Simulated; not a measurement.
# Data sheet: TiBr2 (DFT)

TiBr2:
```xyz
3
Lattice="3.5082 0.0000 0.0000 -1.7541 3.0382 0.0000 0.0000 0.0000 6.6602" Properties=species:S:1:pos:R:3 pbc="T T T"
Br     0.0000     2.0254     1.6589
Br     1.7541     1.0127     5.0013
Ti     0.0000     0.0000     0.0000
```

Space group P-3m1 (No. 164), CdI2 type; conventional cell a = b = 3.508 Å, c = 6.660 Å, α = β = 90.00°, γ = 120.00°.

Method: r²SCAN+D4 (plane waves, PAW). The cell and atoms are relaxed at this level. Other levels are named where they apply.

**Cell and energy**

```yaml
volume_per_atom: 23.66 Å³
density: 4.86 g/cm³
Formation energy from the elements (no fitted shifts): -1.19 eV/atom
```

**Electronic structure**

```yaml
electronic_character: metallic (no gap)
Density of states at the Fermi level: 1.0 states/eV per atom (mean over ±0.08 eV)
Gap with spin–orbit coupling: none (metallic)
```

**Mechanics**

```yaml
Bulk modulus (Birch–Murnaghan fit): 21.3 GPa
Pressure derivative B′: 12.5
```

**Charges**

```yaml
bader_charges: Br -0.73, Ti +1.47 e
```

Measured values beside these (the calculation is for a static lattice, so differences also hold thermal and zero-point effects unless the basis says static lattice):

```tsv
quantity	measured	r²SCAN+D4	basis and source
ΔH_f (eV/atom)	-1.40	-1.19	room temperature; 298 K; as given in Amanda Wang, Ryan Kingsbury, Matthew McDermott et al., Scientific Reports (2021), doi:10.1038/s41598-021-94550-5
```

The workflow started from an entry of the Crystallography Open Database (COD). Its standing as an ambient phase is unchecked. The r²SCAN+D4 relaxation kept the symmetry of its start; whether a distortion lowers the energy is not shown. The run is not spin-polarised. The volume lies over 15 % below that of the usual cell of this phase: another minimum, or an error of the functional. The references are the lowest solids computed at this level, not always the standard phases. Scalar-relativistic: spin–orbit coupling is off unless named, which matters more the heavier the elements.

Potentials: the later of the program's two PAW sets.
